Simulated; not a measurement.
In LDA in a plane-wave PAW code, Ge in the diamond structure (Fd-3m) relaxes to a = 5.622 Å. Ge has 4 nearest neighbours from 2.43 Å (tetrahedral).

Electronic character: no gap, with almost no states at the Fermi level (zero-gap or semimetallic).

Measured, for comparison: gap (eV) 0.79 [static lattice; as given in Anna Miglio, Véronique Brousseau-Couture, Emile Godbout et al., npj Computational Materials (2020), arXiv:2011.12765] against 0.00 (no spin–orbit coupling); a (Å) 5.644 [static lattice; 0 K; as given in Daniel Mejia-Rodriguez, S. B. Trickey, Physical review. B. (2018), arXiv:1807.09216] against 5.622. The calculation is for a static lattice.

Symmetry was held in the LDA relaxation. Scalar-relativistic: spin–orbit coupling is off unless named, which matters more the heavier the elements.

Potentials: the later of the program's two PAW sets.
